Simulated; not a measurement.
According to plane-wave PAW PBE, MgTe in the zinc blende structure (F-43m) relaxes to a = 6.509 Å. Te has 4 nearest neighbours from 2.82 Å (tetrahedral); Mg has 4 nearest neighbours from 2.82 Å (tetrahedral). Its formation energy from the elements is -881 meV/atom, with no fitted shifts.

It is gapped at this level: 2.33 eV (direct). The valence maximum lies at Γ and the conduction minimum at Γ. Electrons at the band edge weigh 0.17 mₑ (isotropic).

An equation-of-state fit gives a bulk modulus of 33.9 GPa.

Measured, for comparison: gap (eV) 3.67 [0 K or low temperature; 2 K; as given in arXiv:1206.3780] against 2.33 (no spin–orbit coupling). The calculation is for a static lattice.

The cell was relaxed with PBE under the symmetry of its start. The references are the lowest solids computed at this level, not always the standard phases. Scalar-relativistic: spin–orbit coupling is off unless named, which matters more the heavier the elements.

Potentials: the later of the program's two PAW sets.
